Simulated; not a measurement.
**CHBS (triplet): correlated methods under varied settings at distance C2–H4 = 1.466 Å**

What do other methods and options give for CHBS (triplet) at this geometry, and how long do they take?

Program: an electronic-structure code, Gaussian basis. Level of theory: the settings change from run to run. These are calculated values, not measurements.

19 further runs of the same task are left out: 2 for a mislabelled method, 13 that didn't finish, 4 set aside as unsound or not needed.

## Step 1: The geometry

The geometry derives from a PBE0/def2-TZVP stationary point (not a proven minimum). One bond is set to the value named and the two fragments are kept rigid.

4 atoms, charge 0, spin multiplicity 3.

Atoms are counted from 1 here; the program's logs count them from 0.

Bond lengths: B1–C2 1.415 Å, B1–S3 1.834 Å, C2–S3 1.766 Å. Angles: C2–B1–S3 64.4°, B1–C2–S3 69.4°, B1–S3–C2 46.2°.

## Step 2: CCSD(T)/cc-pVDZ

in.yaml

```yaml
crystal:
  periodic: [false, false, false]
  atoms:
    - {symbol: B, position_ang: [0.000000, -0.947098, 0.802422]}
    - {symbol: C, position_ang: [0.000000, 0.450137, 1.023668]}
    - {symbol: S, position_ang: [0.000000, 0.095330, -0.706739]}
    - {symbol: H, position_ang: [0.000000, 1.761844, 1.678329]}
basis:
  gaussian: {orbitals: cc-pVDZ, point_charges: [{charge: -1.00, position_ang: [3.794, 0.306, -0.734]}]}
magnetization: {spin_polarized: true, initial_magnetization: 2}
hamiltonian: {xc: {name: r2SCAN}}
correlation: {method: ccsd_t, electrons: all, diis_vectors: 12}
```

The run is started by

```bash
$ dft run in.yaml --threads 1 --pin off --events-out ev --progress --plain --max-ram 2393MiB
```

The program printed:

```text
Functional definition: r2SCAN
  name "r2SCAN"
  cite "Furness, Kaplan, Ning, Perdew & Sun, J. Phys. Chem. Lett. 11, 8208 (2020) doi:10.1021/acs.jpclett.0c02405"
  cite "Furness, Kaplan, Ning, Perdew & Sun, J. Phys. Chem. Lett. 11, 9248 (2020) doi:10.1021/acs.jpclett.0c03077"
  parent r2scan
  parameter k0 = 0.174
  parameter k1 = 0.065
  parameter a1 = 4.9479
  exchange = r2scan_x(k0 = k0, k1 = k1, a1 = a1)
  correlation = r2scan_c
502 factors; integrals over basis functions are off by at most 1.2e-3 eV
mean field evaluation 1: about -12552.5478 eV, gradient 3.2e1 eV
mean field evaluation 2: about -12552.5439 eV, gradient 3.2e1 eV
mean field evaluation 4: about -12558.1186 eV, gradient 6.7e0 eV
mean field evaluation 8: about -12558.4214 eV, gradient 1.5e-1 eV
mean field evaluation 16: about -12558.4179 eV, gradient 9.9e-4 eV
mean field -12558.41793382 eV, -461.5133466664 hartree, gradient 9.8e-6 eV, S^2 2.011078; 0 other end points of the search recorded, 0 dependent functions left out
reference -12530.36170126 eV, -460.4822991369 hartree; 15, 13 occupied and 36, 38 virtual orbitals, 502 factors
second order -9.38189986 eV of doubles, -0.32199635 eV of singles
cycle   1  -9.54953469 eV  change    1.5e-1 eV  update   9.3e-2
cycle   2  -9.86536410 eV  change   -3.2e-1 eV  update   3.1e-2
cycle   3  -9.95591631 eV  change   -9.1e-2 eV  update   1.6e-2
cycle   4  -9.95972928 eV  change   -3.8e-3 eV  update   5.7e-3
cycle   5  -9.96030937 eV  change   -5.8e-4 eV  update   2.8e-3
cycle   6  -9.96047936 eV  change   -1.7e-4 eV  update   1.2e-3
cycle   7  -9.96014712 eV  change    3.3e-4 eV  update   4.5e-4
cycle   8  -9.96027211 eV  change   -1.2e-4 eV  update   2.3e-4
cycle   9  -9.96019590 eV  change    7.6e-5 eV  update   1.0e-4
cycle  10  -9.96018698 eV  change    8.9e-6 eV  update   4.7e-5
cycle  11  -9.96019496 eV  change   -8.0e-6 eV  update   2.4e-5
perturbative correction -0.49872519 eV, -0.0183278127 hartree
Total energy: -12540.82062141 eV, -460.8666573632 hartree
```

It took 9.5 s on 1 thread of Arm Neoverse V1, shared host.

From the report: ⟨S²⟩ of the determinant 2.011 (pure triplet: 2.00); correlation -10.4589 eV; T1 0.009; largest double amplitude 0.05. The orbitals are Kohn-Sham ones, so correlation energy and T1 don't compare with those on Hartree-Fock orbitals.

## Step 3: BCCD(T) on UHF/cc-pVDZ

in.yaml

```yaml
crystal:
  periodic: [false, false, false]
  atoms:
    - {symbol: B, position_ang: [0.000000, -0.947098, 0.802422]}
    - {symbol: C, position_ang: [0.000000, 0.450137, 1.023668]}
    - {symbol: S, position_ang: [0.000000, 0.095330, -0.706739]}
    - {symbol: H, position_ang: [0.000000, 1.761844, 1.678329]}
basis:
  gaussian: {orbitals: cc-pVDZ}
magnetization: {spin_polarized: true, initial_magnetization: 2}
hamiltonian: {pseudopotentials: {relativity: scalar}}
correlation: {method: bccd_t, electrons: outside_noble_gas}
output: {forces: true}
```

The command is unchanged.

The program printed:

```text
Functional definition: HF
  name "HF"
  cite "Fock, Z. Phys. 61, 126 (1930) doi:10.1007/BF01340294"
  parent pbe
  exchange = exact_x
  correlation = 0
502 factors; integrals over basis functions are off by at most 1.2e-3 eV
mean field evaluation 1: about -12555.6833 eV, gradient 1.1e1 eV
mean field evaluation 2: about -12555.8126 eV, gradient 1.1e1 eV
mean field evaluation 4: about -12557.3361 eV, gradient 2.9e0 eV
mean field evaluation 8: about -12557.4724 eV, gradient 3.2e-1 eV
mean field evaluation 16: about -12557.4797 eV, gradient 2.5e-6 eV
mean field evaluation 32: about -12553.8269 eV, gradient 2.7e0 eV
mean field evaluation 64: about -12553.8171 eV, gradient 1.6e-1 eV
mean field evaluation 96: about -12553.4157 eV, gradient 1.2e-3 eV
mean field -12557.47969934 eV, -461.4788671851 hartree, gradient 2.5e-6 eV, S^2 2.055182; 1 other end points of the search recorded, 0 dependent functions left out
determinant -12557.47969934 eV, -461.4788671851 hartree, with singles and doubles -12566.73014763 eV, -461.8188148897 hartree
determinant -12554.02891950 eV, -461.3520533652 hartree, with singles and doubles -12563.02804653 eV, -461.6827651838 hartree
7 core orbitals not correlated: weight in the atoms' cores, before any rotation towards them, 1.000 or more for the frozen orbitals, at most 0.000 for the correlated occupied ones
reference -12557.47969934 eV, -461.4788671851 hartree; 8, 6 occupied and 36, 38 virtual orbitals, 502 factors
second order -8.45070887 eV of doubles, -0.00000000 eV of singles
cycle   1  -9.22446313 eV  change    2.6e-2 eV  update   1.5e-2
cycle   2  -9.22907805 eV  change   -4.6e-3 eV  update   6.5e-3
cycle   3  -9.22905265 eV  change    2.5e-5 eV  update   4.6e-3
cycle   4  -9.22458959 eV  change    4.5e-3 eV  update   2.7e-3
cycle   5  -9.22637943 eV  change   -1.8e-3 eV  update   1.2e-3
cycle   6  -9.22685972 eV  change   -4.8e-4 eV  update   4.9e-4
cycle   7  -9.22685128 eV  change    8.4e-6 eV  update   2.8e-4
cycle   8  -9.22689503 eV  change   -4.4e-5 eV  update   1.3e-4
cycle   9  -9.22682529 eV  change    7.0e-5 eV  update   5.0e-5
cycle  10  -9.22680881 eV  change    1.6e-5 eV  update   1.9e-5
cycle  11  -9.22680965 eV  change   -8.4e-7 eV  update   7.4e-6
cycle  12  -9.22680629 eV  change    3.4e-6 eV  update   2.7e-6
cycle  13  -9.22680651 eV  change   -2.2e-7 eV  update   1.0e-6
perturbative correction -0.47320798 eV, -0.0173900724 hartree
the calculation of the forces begins
Total energy: -12567.17971382 eV, -461.8353361426 hartree
Relativity: scalar
Atom 0 at     0.000000    -0.947098     0.802422 Å, force    -0.000000    -1.711047     0.650051 eV/Å
Atom 1 at     0.000000     0.450137     1.023668 Å, force     0.000000     5.764909     3.145068 eV/Å
Atom 2 at     0.000000     0.095330    -0.706739 Å, force     0.000000     0.421809    -1.563126 eV/Å
Atom 3 at     0.000000     1.761844     1.678329 Å, force     0.000000    -4.475671    -2.231993 eV/Å
Dipole moment:    -0.000000     0.209828     0.001770 e Å
```

Run time: 9 s. Hardware: 1 thread of Arm Neoverse V1, shared host; peak memory 0.25 GiB.

From the report: ⟨S²⟩ of the determinant 2.055 (pure triplet: 2.00); correlation -9.7000 eV; largest double amplitude 0.05.

## Step 4: HF/cc-pVDZ

in.yaml

```yaml
crystal:
  periodic: [false, false, false]
  atoms:
    - {symbol: B, position_ang: [0.000000, -0.947098, 0.802422]}
    - {symbol: C, position_ang: [0.000000, 0.450137, 1.023668]}
    - {symbol: S, position_ang: [0.000000, 0.095330, -0.706739]}
    - {symbol: H, position_ang: [0.000000, 1.761844, 1.678329]}
basis:
  gaussian: {orbitals: cc-pVDZ}
magnetization: {spin_polarized: false, initial_magnetization: 2}
hamiltonian: {xc: hf}
output: {forces: true, orbitals: {seedname: orbitals}}
```

Same command.

The program printed:

```text
Functional definition: HF
  name "HF"
  cite "Fock, Z. Phys. 61, 126 (1930) doi:10.1007/BF01340294"
  parent pbe
  exchange = exact_x
  correlation = 0
502 factors; integrals over basis functions are off by at most 1.2e-3 eV
mean field evaluation 1: about -12529.0302 eV, gradient 1.3e1 eV
mean field evaluation 2: about -12529.1582 eV, gradient 1.3e1 eV
mean field evaluation 4: about -12530.4957 eV, gradient 3.4e0 eV
mean field evaluation 8: about -12530.5640 eV, gradient 3.0e-1 eV
mean field evaluation 16: about -12509.1630 eV, gradient 2.5e1 eV
mean field -12530.56519392 eV, -460.4897773543 hartree, gradient 3.2e-5 eV, S^2 2.000000; 1 other end points of the search recorded, 0 dependent functions left out
the calculation of the forces begins
reference -12530.56519392 eV, -460.4897773543 hartree; 15, 13 occupied and 36, 38 virtual orbitals, 502 factors
Total energy: -12530.56519392 eV, -460.4897773543 hartree
Atom 0 at     0.000000    -0.947098     0.802422 Å, force     0.000000    -0.697211     0.379706 eV/Å
Atom 1 at     0.000000     0.450137     1.023668 Å, force     0.000000     5.795876     2.408174 eV/Å
Atom 2 at     0.000000     0.095330    -0.706739 Å, force    -0.000000     0.285872    -0.193190 eV/Å
Atom 3 at     0.000000     1.761844     1.678329 Å, force     0.000000    -5.384537    -2.594690 eV/Å
Dipole moment:    -0.000000     0.143711     0.155113 e Å
```

Wall time 0.69 s (1 thread of Arm Neoverse V1, shared host).

## Step 5: MP2 on ROHF/cc-pVDZ

in.yaml: that of step 4 with these lines changed.

```diff
@@ -10,3 +10,3 @@
 magnetization: {spin_polarized: false, initial_magnetization: 2}
-hamiltonian: {xc: hf}
-output: {forces: true, orbitals: {seedname: orbitals}}
+correlation: {method: mp2, electrons: valence}
+output: {forces: true}
```

Launched as before.

The program printed:

```text
Functional definition: HF
  name "HF"
  cite "Fock, Z. Phys. 61, 126 (1930) doi:10.1007/BF01340294"
  parent pbe
  exchange = exact_x
  correlation = 0
502 factors; integrals over basis functions are off by at most 1.2e-3 eV
mean field evaluation 1: about -12529.0302 eV, gradient 1.3e1 eV
mean field evaluation 2: about -12529.1582 eV, gradient 1.3e1 eV
mean field evaluation 4: about -12530.4957 eV, gradient 3.4e0 eV
mean field evaluation 8: about -12530.5640 eV, gradient 3.0e-1 eV
mean field evaluation 16: about -12530.5652 eV, gradient 2.6e-6 eV
mean field -12530.56519392 eV, -460.4897773543 hartree, gradient 2.6e-6 eV, S^2 2.000000; 0 other end points of the search recorded, 0 dependent functions left out
7 core orbitals not correlated: weight in the atoms' cores, before any rotation towards them, 1.000 or more for the frozen orbitals, at most 0.000 for the correlated occupied ones
reference -12530.56519392 eV, -460.4897773543 hartree; 8, 6 occupied and 36, 38 virtual orbitals, 502 factors
second order -8.69476588 eV of doubles, -0.10906126 eV of singles
the calculation of the forces begins
mean field evaluation 32: about -12530.4117 eV, gradient 7.9e-1 eV
Total energy: -12539.36902106 eV, -460.8133120342 hartree
Atom 0 at     0.000000    -0.947098     0.802422 Å, force    -0.000000    -1.000161     0.879939 eV/Å
Atom 1 at     0.000000     0.450137     1.023668 Å, force     0.000000     5.122285     2.754941 eV/Å
Atom 2 at     0.000000     0.095330    -0.706739 Å, force     0.000000     0.621108    -1.223321 eV/Å
Atom 3 at     0.000000     1.761844     1.678329 Å, force     0.000000    -4.743232    -2.411558 eV/Å
Dipole moment:    -0.000000     0.218280    -0.044335 e Å
```

Wall time 1.1 s (1 thread of Arm Neoverse V1, shared host).

## Step 6: MRCISD+Q(6,5)/6-31G

in.yaml: that of step 5 with these lines changed.

```diff
@@ -8,5 +8,5 @@
 basis:
-  gaussian: {orbitals: cc-pVDZ}
+  gaussian: {orbitals: 6-31G}
 magnetization: {spin_polarized: false, initial_magnetization: 2}
-correlation: {method: mp2, electrons: valence}
-output: {forces: true}
+correlation: {method: fic_mrcisd_q, electrons: outside_noble_gas, active_space: {window: {electrons: 6, orbitals: 5}, states: [{multiplicity: 3, weights: [1, 1]}], root: 1}}
+scf: {lower_state_search: light}
```

Same command.

The program printed:

```text
Functional definition: HF
  name "HF"
  cite "Fock, Z. Phys. 61, 126 (1930) doi:10.1007/BF01340294"
  parent pbe
  exchange = exact_x
  correlation = 0
742 factors; integrals over basis functions are off by at most 1.6e-7 eV
mean field evaluation 1: about -12526.2941 eV, gradient 1.2e1 eV
mean field evaluation 2: about -12526.3005 eV, gradient 1.2e1 eV
mean field evaluation 4: about -12527.6737 eV, gradient 2.7e0 eV
mean field evaluation 8: about -12527.7212 eV, gradient 1.9e-1 eV
mean field -12527.72277504 eV, -460.3853203874 hartree, gradient 2.7e-6 eV, S^2 2.000000; 0 other end points of the search recorded, 0 dependent functions left out
reference -12527.72277504 eV, -460.3853203874 hartree; 15, 13 occupied and 18, 20 virtual orbitals, 742 factors
state -12528.19837427 eV, -460.4027983364 hartree
state -12524.19674822 eV, -460.2557412917 hartree
contracted CI cycle   1: correlation 0.00000000 eV, 0.0000000000 hartree, residual 1.64e1 eV
contracted CI cycle   2: correlation -4.56139157 eV, -0.1676280483 hartree, residual 3.46e0 eV
contracted CI cycle   3: correlation -4.83478505 eV, -0.1776750735 hartree, residual 1.03e0 eV
contracted CI cycle   4: correlation -4.86197420 eV, -0.1786742562 hartree, residual 3.65e-1 eV
contracted CI cycle   5: correlation -4.86556774 eV, -0.1788063163 hartree, residual 1.33e-1 eV
contracted CI cycle   6: correlation -4.86608176 eV, -0.1788252062 hartree, residual 5.30e-2 eV
contracted CI cycle   7: correlation -4.86616557 eV, -0.1788282861 hartree, residual 2.19e-2 eV
contracted CI cycle   8: correlation -4.86617846 eV, -0.1788287600 hartree, residual 8.05e-3 eV
contracted CI cycle   9: correlation -4.86618014 eV, -0.1788288216 hartree, residual 2.75e-3 eV
contracted CI cycle  10: correlation -4.86618032 eV, -0.1788288284 hartree, residual 8.97e-4 eV
state -12528.19837427 eV, -460.4027983364 hartree; corrected -12533.61020225 eV, -460.6016793464 hartree
contracted CI cycle   1: correlation 0.00000000 eV, 0.0000000000 hartree, residual 1.60e1 eV
contracted CI cycle   2: correlation -4.44452405 eV, -0.1633332462 hartree, residual 3.27e0 eV
contracted CI cycle   3: correlation -4.69277109 eV, -0.1724561567 hartree, residual 9.24e-1 eV
contracted CI cycle   4: correlation -4.71461235 eV, -0.1732588083 hartree, residual 3.13e-1 eV
contracted CI cycle   5: correlation -4.71746612 eV, -0.1733636822 hartree, residual 1.38e-1 eV
contracted CI cycle   6: correlation -4.71802059 eV, -0.1733840588 hartree, residual 6.24e-2 eV
contracted CI cycle   7: correlation -4.71813453 eV, -0.1733882459 hartree, residual 2.71e-2 eV
contracted CI cycle   8: correlation -4.71815464 eV, -0.1733889848 hartree, residual 1.04e-2 eV
contracted CI cycle   9: correlation -4.71815787 eV, -0.1733891036 hartree, residual 4.19e-3 eV
contracted CI cycle  10: correlation -4.71815844 eV, -0.1733891245 hartree, residual 1.85e-3 eV
contracted CI cycle  11: correlation -4.71815856 eV, -0.1733891289 hartree, residual 9.02e-4 eV
state -12524.19674822 eV, -460.2557412917 hartree; corrected -12529.45364151 eV, -460.4489285566 hartree
Total energy: -12529.45364151 eV, -460.4489285566 hartree
```

Run time: 1.4 s. Hardware: 1 thread of Arm Neoverse V1, shared host.


## Step 7: The runs in one table

Where basis and cores are those of an earlier UCCSDT(Q)/cc-pVDZ run (-12540.5480 eV), and the state is the same kind, the miss against it is given.

| level | correlated | functions | energy (eV) | from UCCSDT(Q) (meV) | time |
| --- | --- | --- | --- | --- | --- |
| CCSD(T)/cc-pVDZ (beside a point charge, on r2SCAN orbitals) | all | 51 | -12540.8206 |  | 9.5 s |
| BCCD(T) on UHF/cc-pVDZ (relativity set) | outside noble gas | 51 | -12567.1797 |  | 9 s |
| HF/cc-pVDZ |  | 51 | -12530.5652 | 9982.8 | 0.69 s |
| MP2 on ROHF/cc-pVDZ | valence | 51 | -12539.3690 | 1179.0 | 1.1 s |
| MRCISD+Q(6,5)/6-31G (excited root 1 of an average) | outside noble gas | 33 | -12529.4536 |  | 1.4 s |

## Step 8: Results

| quantity | value |
| --- | --- |
| runs | 5 |
| quickest | HF/cc-pVDZ, 0.69 s |
| slowest | CCSD(T)/cc-pVDZ (beside a point charge, on r2SCAN orbitals), 9.5 s |

In words: Total energies in different bases, with other cores or another treatment of relativity can't be set against each other. CCSD(T)/cc-pVDZ (beside a point charge, on r2SCAN orbitals) took 14 times as long as HF/cc-pVDZ; the jobs differ in more than the method. Hartree-Fock, CASSCF and CASCI lack dynamic correlation by design.
